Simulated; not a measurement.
**SiH4O (triplet): one geometry, many settings at distance Si1–H5 along a hydrogen transfer = 1.640 Å**

What do other methods and options give for SiH4O (triplet) at this geometry, and how long do they take?

Computed with an electronic-structure code, Gaussian basis. Level: the settings change from run to run.

10 further runs of the same task are left out: 1 for a mislabelled method, 9 that didn't finish.

## (1) The geometry

The geometry derives from fragments relaxed apart (PBE0/def2-TZVP) and kept rigid, so it is no stationary point. A hydrogen atom is moved between rigid fragments.

6 atoms, charge 0, spin multiplicity 3.

Atoms are counted from 1 here; the program's logs count them from 0.

Bond lengths: Si1–H2 1.485 Å, Si1–H3 1.485 Å, Si1–H4 1.485 Å, Si1–H5 1.640 Å, H5–O6 1.198 Å. Angles: H2–Si1–H3 109.5°, H2–Si1–H4 109.5°, H2–Si1–H5 109.5°, H3–Si1–H4 109.5°, H3–Si1–H5 109.5°, H4–Si1–H5 109.5°, Si1–H5–O6 180.0°.

## (2) CASSCF(4,4)/6-31G

in.yaml reads:

```yaml
crystal:
  periodic: [false, false, false]
  atoms:
    - {symbol: Si, position_ang: [-0.946926, 0.000000, 0.000000]}
    - {symbol: H, position_ang: [-1.441798, 1.399708, 0.000000]}
    - {symbol: H, position_ang: [-1.441797, -0.699854, 1.212183]}
    - {symbol: H, position_ang: [-1.441798, -0.699854, -1.212183]}
    - {symbol: H, position_ang: [0.693074, 0.000000, 0.000000]}
    - {symbol: O, position_ang: [1.891074, 0.000000, 0.000000]}
basis:
  gaussian: {orbitals: 6-31G}
magnetization: {spin_polarized: false, initial_magnetization: 2}
correlation: {active_space: {window: {electrons: 4, orbitals: 4}}}
scf: {lower_state_search: off}
```

Started as:

```bash
> dft run in.yaml --threads 1 --pin off --events-out ev --progress --plain --max-ram 2393MiB
```

Log:

```text
Functional definition: HF
  name "HF"
  cite "Fock, Z. Phys. 61, 126 (1930) doi:10.1007/BF01340294"
  parent pbe
  exchange = exact_x
  correlation = 0
these checks for a lower state are left out or cut short: stability, starts, cluster_reference, orbital_swaps, neighbouring_geometries, increment
343 factors; integrals over basis functions are off by at most 2.7e-4 eV
mean field evaluation 1: about -9952.3927 eV, gradient 2.2e1 eV
mean field evaluation 2: about -9952.3973 eV, gradient 2.2e1 eV
mean field evaluation 4: about -9956.2611 eV, gradient 3.2e0 eV
mean field evaluation 8: about -9956.3809 eV, gradient 4.5e-1 eV
mean field -9956.38814875 eV, -365.8905157844 hartree, gradient 9.1e-6 eV, S^2 2.000000; 0 other end points of the search recorded, 0 dependent functions left out
reference -9956.38814875 eV, -365.8905157844 hartree; 14, 12 occupied and 16, 18 virtual orbitals, 343 factors
state -9956.79960134 eV, -365.9056363880 hartree
Total energy: -9956.79960134 eV, -365.9056363880 hartree
Checks for a lower state left out: stability, starts, cluster_reference, orbital_swaps, neighbouring_geometries, increment
```

Wall time 0.27 s (1 thread of Arm Neoverse V2, shared host).

From the report: 36 determinants; active occupations 1.98, 1.00, 1.00, 0.02.

## (3) CISD/6-31G

in.yaml, as its differences from that of step 2:

```diff
@@ -12,3 +12,2 @@
 magnetization: {spin_polarized: false, initial_magnetization: 2}
-correlation: {active_space: {window: {electrons: 4, orbitals: 4}}}
-scf: {lower_state_search: off}
+correlation: {active_space: {ras: {orbitals: [12, 2, 16], electrons: 26, max_holes: 2, max_particles: 2}, fixed_orbitals: true}}
```

Same command.

Log:

```text
Functional definition: HF
  name "HF"
  cite "Fock, Z. Phys. 61, 126 (1930) doi:10.1007/BF01340294"
  parent pbe
  exchange = exact_x
  correlation = 0
343 factors; integrals over basis functions are off by at most 2.7e-4 eV
mean field evaluation 1: about -9952.3927 eV, gradient 2.2e1 eV
mean field evaluation 2: about -9952.3973 eV, gradient 2.2e1 eV
mean field evaluation 4: about -9956.2611 eV, gradient 3.2e0 eV
mean field evaluation 8: about -9956.3809 eV, gradient 4.5e-1 eV
mean field evaluation 16: about -9955.9670 eV, gradient 6.9e0 eV
mean field evaluation 32: about -9956.3881 eV, gradient 2.0e-2 eV
mean field -9956.38814875 eV, -365.8905157844 hartree, gradient 9.1e-6 eV, S^2 2.000000; 4 other end points of the search recorded, 0 dependent functions left out
reference -9956.38814875 eV, -365.8905157844 hartree; 14, 12 occupied and 16, 18 virtual orbitals, 343 factors
state -9961.04304455 eV, -366.0615800496 hartree
Total energy: -9961.04304455 eV, -366.0615800496 hartree
```

Wall time 11 s (1 thread of Arm Neoverse V2, shared host).

From the report: 159,746 determinants.

## (4) CASSCF(8,7)/6-31G*

in.yaml, as its differences from that of step 3:

```diff
@@ -10,4 +10,4 @@
 basis:
-  gaussian: {orbitals: 6-31G}
+  gaussian: {orbitals: "6-31G*"}
 magnetization: {spin_polarized: false, initial_magnetization: 2}
-correlation: {active_space: {ras: {orbitals: [12, 2, 16], electrons: 26, max_holes: 2, max_particles: 2}, fixed_orbitals: true}}
+correlation: {active_space: {window: {electrons: 8, orbitals: 7}, states: [{multiplicity: 3, weights: [0.5, 1]}, {multiplicity: 5, weights: [1]}], root: 1}}
```

The command is unchanged.

Log:

```text
Functional definition: HF
  name "HF"
  cite "Fock, Z. Phys. 61, 126 (1930) doi:10.1007/BF01340294"
  parent pbe
  exchange = exact_x
  correlation = 0
734 factors; integrals over basis functions are off by at most 1.6e-7 eV
mean field evaluation 1: about -9954.4087 eV, gradient 2.1e1 eV
mean field evaluation 2: about -9954.4375 eV, gradient 2.1e1 eV
mean field evaluation 4: about -9957.7114 eV, gradient 2.9e0 eV
mean field evaluation 8: about -9957.7923 eV, gradient 7.8e-1 eV
mean field evaluation 16: about -9957.8152 eV, gradient 2.0e-6 eV
mean field evaluation 32: about -9957.8152 eV, gradient 1.8e-2 eV
mean field evaluation 64: about -9957.8152 eV, gradient 2.3e-6 eV
mean field -9957.81515439 eV, -365.9429572742 hartree, gradient 1.1e-6 eV, S^2 2.000000; 5 other end points of the search recorded, 0 dependent functions left out
reference -9957.81515439 eV, -365.9429572742 hartree; 14, 12 occupied and 28, 30 virtual orbitals, 734 factors
state -9958.61929451 eV, -365.9725088788 hartree
state -9958.57298891 eV, -365.9708071791 hartree
state -9949.94263423 eV, -365.6536474948 hartree
1 active orbitals were swapped for others, from the solution at -9954.54014441 eV, -365.8226028775 hartree to that at -9955.00177944 eV, -365.8395676519 hartree; typed "places" are swapped only where nearly empty or full, and so, without "given_window_search", are "orbital_numbers", "shells" and a window whose orbitals a file names under [Active]
1 active orbitals were swapped for others, from the solution at -9955.00177944 eV, -365.8395676519 hartree to that at -9955.13473872 eV, -365.8444538153 hartree; typed "places" are swapped only where nearly empty or full, and so, without "given_window_search", are "orbital_numbers", "shells" and a window whose orbitals a file names under [Active]
an earlier search ended where averaged states of different weights were degenerate, so these states were given the mean of their weights and the orbitals were optimised with it; in the result, neighbours among these states lie up to 4.6e-2 eV apart
Total energy: -9958.57298891 eV, -365.9708071791 hartree
```

Run time: 43 s. Hardware: 1 thread of Arm Neoverse V2, shared host.

From the report: 1,225 determinants; active occupations (of the averaged states) 2.00, 1.93, 1.30, 1.30, 1.05, 0.40, 0.03.

## (5) CCSD on ROHF/6-31G

in.yaml, as its differences from that of step 4:

```diff
@@ -10,4 +10,4 @@
 basis:
-  gaussian: {orbitals: "6-31G*"}
+  gaussian: {orbitals: 6-31G}
 magnetization: {spin_polarized: false, initial_magnetization: 2}
-correlation: {active_space: {window: {electrons: 8, orbitals: 7}, states: [{multiplicity: 3, weights: [0.5, 1]}, {multiplicity: 5, weights: [1]}], root: 1}}
+correlation: {method: ccsd, electrons: outside_noble_gas}
```

Same command.

Log:

```text
Functional definition: HF
  name "HF"
  cite "Fock, Z. Phys. 61, 126 (1930) doi:10.1007/BF01340294"
  parent pbe
  exchange = exact_x
  correlation = 0
343 factors; integrals over basis functions are off by at most 2.7e-4 eV
mean field evaluation 1: about -9952.3927 eV, gradient 2.2e1 eV
mean field evaluation 2: about -9952.3973 eV, gradient 2.2e1 eV
mean field evaluation 4: about -9956.2611 eV, gradient 3.2e0 eV
mean field evaluation 8: about -9956.3809 eV, gradient 4.5e-1 eV
mean field evaluation 16: about -9952.3943 eV, gradient 2.2e1 eV
mean field evaluation 32: about -9956.3881 eV, gradient 1.3e-4 eV
mean field evaluation 64: about -9956.3881 eV, gradient 1.8e-6 eV
mean field evaluation 96: about -9950.7321 eV, gradient 2.5e1 eV
mean field evaluation 128: about -9954.6591 eV, gradient 2.2e1 eV
mean field evaluation 160: about -9940.5776 eV, gradient 1.7e1 eV
mean field evaluation 192: about -9951.4769 eV, gradient 3.2e-2 eV
mean field evaluation 224: about -9949.1376 eV, gradient 3.0e0 eV
mean field -9956.38814875 eV, -365.8905157844 hartree, gradient 9.1e-6 eV, S^2 2.000000; 5 other end points of the search recorded, 0 dependent functions left out
mean field evaluation 256: about -9956.7477 eV, gradient 6.2e-4 eV
6 core orbitals not correlated: weight in the atoms' cores, before any rotation towards them, 1.000 or more for the frozen orbitals, at most 0.000 for the correlated occupied ones
reference -9956.38814875 eV, -365.8905157844 hartree; 8, 6 occupied and 16, 18 virtual orbitals, 343 factors
second order -3.84884454 eV of doubles, -0.18063207 eV of singles
cycle   1  -4.54434646 eV  change   -5.1e-1 eV  update   7.1e-2
cycle   2  -4.85166164 eV  change   -3.1e-1 eV  update   3.2e-2
cycle   3  -4.89673402 eV  change   -4.5e-2 eV  update   1.3e-2
cycle   4  -4.89675727 eV  change   -2.3e-5 eV  update   6.2e-3
cycle   5  -4.89719408 eV  change   -4.4e-4 eV  update   2.2e-3
cycle   6  -4.89718497 eV  change    9.1e-6 eV  update   6.8e-4
cycle   7  -4.89726474 eV  change   -8.0e-5 eV  update   2.4e-4
cycle   8  -4.89733456 eV  change   -7.0e-5 eV  update   8.6e-5
cycle   9  -4.89734277 eV  change   -8.2e-6 eV  update   4.0e-5
cycle  10  -4.89734014 eV  change    2.6e-6 eV  update   1.6e-5
Total energy: -9961.28548890 eV, -366.0704897151 hartree
```

Wall time 0.75 s (1 thread of Arm Neoverse V2, shared host).

From the report: correlation -4.8973 eV; T1 0.028; largest double amplitude 0.06.

## (6) CCSD on ROHF/cc-pVDZ

in.yaml, as its differences from that of step 5:

```diff
@@ -10,4 +10,4 @@
 basis:
-  gaussian: {orbitals: 6-31G}
+  gaussian: {orbitals: cc-pVDZ}
 magnetization: {spin_polarized: false, initial_magnetization: 2}
-correlation: {method: ccsd, electrons: outside_noble_gas}
+correlation: {method: ccsd, electrons: valence, diis_vectors: 2}
```

Launched as before.

Log:

```text
Functional definition: HF
  name "HF"
  cite "Fock, Z. Phys. 61, 126 (1930) doi:10.1007/BF01340294"
  parent pbe
  exchange = exact_x
  correlation = 0
482 factors; integrals over basis functions are off by at most 1.6e-3 eV
mean field evaluation 1: about -9955.2508 eV, gradient 2.1e1 eV
mean field evaluation 2: about -9955.2722 eV, gradient 2.1e1 eV
mean field evaluation 4: about -9958.4938 eV, gradient 2.9e0 eV
mean field evaluation 8: about -9958.5733 eV, gradient 7.5e-1 eV
mean field evaluation 16: about -9958.5938 eV, gradient 7.4e-7 eV
mean field evaluation 32: about -9958.5938 eV, gradient 3.6e-2 eV
mean field evaluation 64: about -9958.5938 eV, gradient 1.4e-2 eV
mean field evaluation 96: about -9958.3104 eV, gradient 5.8e0 eV
mean field evaluation 128: about -9945.6620 eV, gradient 3.4e1 eV
mean field evaluation 160: about -9943.5512 eV, gradient 8.8e-1 eV
mean field evaluation 192: about -9943.7695 eV, gradient 1.3e-3 eV
mean field evaluation 224: about -9951.3497 eV, gradient 2.2e0 eV
mean field evaluation 256: about -9951.3305 eV, gradient 1.5e0 eV
mean field -9958.59384628 eV, -365.9715736733 hartree, gradient 1.9e-6 eV, S^2 2.000000; 5 other end points of the search recorded, 0 dependent functions left out
mean field evaluation 288: about -9954.2828 eV, gradient 1.2e1 eV
6 core orbitals not correlated: weight in the atoms' cores, before any rotation towards them, 1.000 or more for the frozen orbitals, at most 0.000 for the correlated occupied ones
reference -9958.59384628 eV, -365.9715736733 hartree; 8, 6 occupied and 38, 40 virtual orbitals, 482 factors
second order -7.00063882 eV of doubles, -0.22687275 eV of singles
cycle   1  -8.00468730 eV  change   -7.7e-1 eV  update   7.0e-2
cycle   2  -8.31193566 eV  change   -3.1e-1 eV  update   2.6e-2
cycle   3  -8.35499202 eV  change   -4.3e-2 eV  update   1.2e-2
cycle   4  -8.35881019 eV  change   -3.8e-3 eV  update   5.6e-3
cycle   5  -8.35725392 eV  change    1.6e-3 eV  update   2.9e-3
cycle   6  -8.35492109 eV  change    2.3e-3 eV  update   1.1e-3
cycle   7  -8.35344168 eV  change    1.5e-3 eV  update   5.4e-4
cycle   8  -8.35310544 eV  change    3.4e-4 eV  update   2.4e-4
cycle   9  -8.35300092 eV  change    1.0e-4 eV  update   1.1e-4
cycle  10  -8.35292725 eV  change    7.4e-5 eV  update   6.6e-5
cycle  11  -8.35290000 eV  change    2.7e-5 eV  update   3.3e-5
cycle  12  -8.35288216 eV  change    1.8e-5 eV  update   2.1e-5
cycle  13  -8.35287063 eV  change    1.2e-5 eV  update   1.2e-5
Total energy: -9966.94671691 eV, -366.2785360071 hartree
```

Wall time 2 s (1 thread of Arm Neoverse V2, shared host).

From the report: correlation -8.3529 eV; T1 0.024; largest double amplitude 0.04.

## (7) NEVPT2(12,8)/STO-3G

in.yaml, as its differences from that of step 6:

```diff
@@ -10,4 +10,5 @@
 basis:
-  gaussian: {orbitals: cc-pVDZ}
+  gaussian: {orbitals: STO-3G}
 magnetization: {spin_polarized: false, initial_magnetization: 2}
-correlation: {method: ccsd, electrons: valence, diis_vectors: 2}
+correlation: {method: sc_nevpt2, electrons: outside_noble_gas, active_space: {window: {electrons: 12, orbitals: 8}}}
+scf: {lower_state_search: off}
```

Launched as before.

Log:

```text
Functional definition: HF
  name "HF"
  cite "Fock, Z. Phys. 61, 126 (1930) doi:10.1007/BF01340294"
  parent pbe
  exchange = exact_x
  correlation = 0
these checks for a lower state are left out or cut short: stability, starts, cluster_reference, orbital_swaps, neighbouring_geometries, increment
209 factors; integrals over basis functions are off by at most 3.2e-5 eV
mean field evaluation 1: about -9838.8741 eV, gradient 1.3e1 eV
mean field evaluation 2: about -9838.9177 eV, gradient 1.3e1 eV
mean field evaluation 4: about -9840.5464 eV, gradient 1.8e0 eV
mean field evaluation 8: about -9840.6878 eV, gradient 1.1e-1 eV
mean field -9840.68785763 eV, -361.6386085101 hartree, gradient 6.9e-7 eV, S^2 2.000000; 0 other end points of the search recorded, 0 dependent functions left out
reference -9840.68785763 eV, -361.6386085101 hartree; 14, 12 occupied and 4, 6 virtual orbitals, 209 factors
state -9841.66178587 eV, -361.6743997129 hartree
state -9841.66178587 eV, -361.6743997129 hartree; corrected -9842.46283677 eV, -361.7038377905 hartree
WARN: 2 active orbitals are nearly empty or full. The corrections depend on them more than the energy does, and are more stable in an active space without them
Total energy: -9842.46283677 eV, -361.7038377905 hartree
Checks for a lower state left out: stability, starts, cluster_reference, orbital_swaps, neighbouring_geometries, increment
```

Wall time 0.42 s (1 thread of Arm Neoverse V2, shared host).

From the report: 384 determinants; active occupations 2.00, 2.00, 2.00, 2.00, 1.96, 1.00, 1.00, 0.04. The report marks this result as in doubt.

## (8) The runs in one table

Where basis and cores are those of an earlier UCCSDT(Q)/cc-pVDZ run (-9967.1407 eV), and the state is the same kind, the miss against it is given. † marks a result that the program doubts.

| level | correlated | functions | energy (eV) | from UCCSDT(Q) (meV) | time |
| --- | --- | --- | --- | --- | --- |
| CASSCF(4,4)/6-31G |  | 30 | -9956.7996 |  | 0.27 s |
| CISD/6-31G | all | 30 | -9961.0430 |  | 11 s |
| CASSCF(8,7)/6-31G* (excited root 1 of an average) |  | 42 | -9958.5730 |  | 43 s |
| CCSD on ROHF/6-31G | outside noble gas | 30 | -9961.2855 |  | 0.75 s |
| CCSD on ROHF/cc-pVDZ | valence | 52 | -9966.9467 | 194.0 | 2 s |
| NEVPT2(12,8)/STO-3G † | outside noble gas | 18 | -9842.4628 |  | 0.42 s |

## (9) What came out

```
quantity                                                    value
    runs                                                        6
quickest                                CASSCF(4,4)/6-31G, 0.27 s
 slowest  CASSCF(8,7)/6-31G* (excited root 1 of an average), 43 s
```

What this shows: Total energies in different bases, with other cores or another treatment of relativity can't be set against each other. CASSCF(8,7)/6-31G* (excited root 1 of an average) took 158 times as long as CASSCF(4,4)/6-31G; the jobs differ in more than the method.
